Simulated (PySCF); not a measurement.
# Computed and published core binding energies of `ClC(Cl)(Cl)Cl`

Measured values to reproduce (core binding energies): Cl 2p3/2 of Cl1/Cl3/Cl4/Cl5 206.84 eV [1]; C 1s of C2 296.32 eV [2]; C 1s of C2 296.33 eV [3]. Sources and the comparison follow the method.

CCl4.
SMILES with atom numbers: `[Cl:1][C:2]([Cl:3])([Cl:4])[Cl:5]`

Cartesian coordinates in Å at the PBE0-D3(BJ)/def2-TZVP level; atoms count from 1:
```xyz
5
CCl4 angstrom
Cl     1.4157    0.8913    0.5545
C      0.0072   -0.0074   -0.0072
Cl     0.4994   -1.1582   -1.2484
Cl    -1.1744    1.1142   -0.6835
Cl    -0.7141   -0.8755    1.3471
```

Computed with PySCF 2.14.0, delta-SCF UKS SCAN, pcX-3 on the ionised atom, pcseg-2 elsewhere, spin-free X2C. Binding energies are ΔSCF values: E(core-ionised, relaxed orbitals) − E(ground state) at a fixed geometry, referred to the vacuum level.

```csv
atom,environment,level,this calculation (eV),reference (eV),difference (eV),source
Cl1/Cl3/Cl4/Cl5,chlorine bonded to C,Cl 2p3/2,206.93,206.84,+0.09,[1]
C2,carbon bonded to 4 Cl,C 1s,296.66,296.32,+0.34,[2]
C2,carbon bonded to 4 Cl,C 1s,296.66,296.33,+0.33,[3]
```

[1] measured, gas; Jolly, Perry, The calculation of atomic charges by an electronegativity equalization procedure, LBL-2565 (Inorg. Chem. 1974, 13, 2686) Note: scanned preprint of 1974; its energy scale lies about 0.1-0.2 eV below the 1984 compilation (compare Si(CH3)4 105.82 with 105.96).
[2] measured, gas; Wang, Chong, Molecules 2025, 30, 2887 (The role of exchange energy in modeling core-electron binding energies of strongly polar bonds) Note: vertical.
[3] measured, gas; Thomas, Saethre, Boerve, Bozek, Huttula, Kukk, J. Phys. Chem. A 2004, 108, 4983 (carbon 1s photoelectron spectroscopy of halomethanes) Note: vertical.

Task: How far is it from the measured entries?

Result: Over the 3 different measured values (2 distinct lines) the mean signed difference is +0.25 eV, the mean unsigned one 0.25 eV and the largest 0.34 eV. The calculation is vertical and has no vibrational structure, and measured positions depend on the energy calibration.

Task: What does the calculation give for the levels without a reference value here?

Result: Cl1/Cl3/Cl4/Cl5 Cl 1s 2829.59 eV.

Atoms equivalent by their bonding share one computed value, that of the first of them. For 2p shells one spin-free hole was relaxed; a mean-field spin–orbit operator and the ground-state splitting of the three 2p orbitals were then diagonalised within the shell. The shell's mean is (2 × 2p3/2 + 2p1/2)/3, and the degeneracies 2j + 1 give areas of 2:1. 2p1/2 minus 2p3/2 (ligand field included): Cl 1.66 eV. Isolated species at its PBE0-D3(BJ)/def2-TZVP geometry, gas phase.

The PySCF run behind this (5 atoms in its input) took 46 s of wall time on 2 threads of Intel Xeon at 2.5 GHz, with a peak memory of 0.85 GiB. The host was shared with other jobs, which can slow a run.
